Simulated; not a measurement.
Total density of states per atom from plane-wave PAW PBE, in 0.25 eV bins, energy from the Fermi level:

```
E (eV) | states/eV/atom
    -7.60 |  0.00
    -7.35 | ## 0.36
    -7.10 | ################### 3.41
    -6.85 | ############################## 5.30
    -6.60 | ############## 2.46
    -6.35 | ################ 2.87
    -6.10 | ############################# 5.19
    -5.85 | ## 0.40
    -5.60 |  0.00
    -5.35 |  0.00
    -5.10 |  0.00
    -4.85 |  0.00
    -4.60 |  0.00
    -4.35 |  0.00
    -4.10 |  0.00
    -3.85 |  0.07
    -3.60 | ####### 1.18
    -3.35 | ########## 1.69
    -3.10 | #### 0.72
    -2.85 | # 0.20
    -2.60 | ## 0.37
    -2.35 | ### 0.51
    -2.10 | ### 0.61
    -1.85 | #### 0.74
    -1.60 | ##### 0.89
    -1.35 | ###### 1.04
    -1.10 | ###### 0.99
    -0.85 | ##### 0.86
    -0.60 | ##### 0.82
    -0.35 | ##### 0.81
    -0.10 | ### 0.49
     0.15 |  0.01
     0.40 |  0.01
     0.65 |  0.01
     0.90 |  0.02
     1.15 |  0.02
     1.40 |  0.03
     1.65 |  0.03
     1.90 |  0.04
     2.15 |  0.05
     2.40 |  0.06
     2.65 |  0.07
     2.90 |  0.08
     3.15 | # 0.10
     3.40 | # 0.12
     3.65 | # 0.14
     3.90 | # 0.23
     4.15 | ## 0.34
     4.40 | ## 0.36
     4.65 | ## 0.37
     4.90 | ## 0.35
```

Question: Which of these materials gives this?
A) IrW, rock salt
B) NiO, nearly rock salt
C) NbIr, rock salt
D) CdO, rock salt

Answer: D, CdO, rock salt. Within 0.5 eV of the Fermi level: O 2p 86 %, Cd 4d 11 %. Projections are on Löwdin-orthogonalised atomic valence shells; empty p or d shells of many metals are not among them.

Space group Fm-3m (rock salt). The PBE relaxation kept the symmetry of its start. The measured gap is 0.84 eV (lower of two indirect gaps; 0 K or low temperature; 100 K; as given in E. Menéndez-Proupin, G. Gutiérrez, E. Palmero et al., Physical Review B (2004), arXiv:cond-mat/0405700), which this level misses. Spin–orbit coupling is left out wherever it is not named.

Potentials: the earlier of the program's two PAW sets.
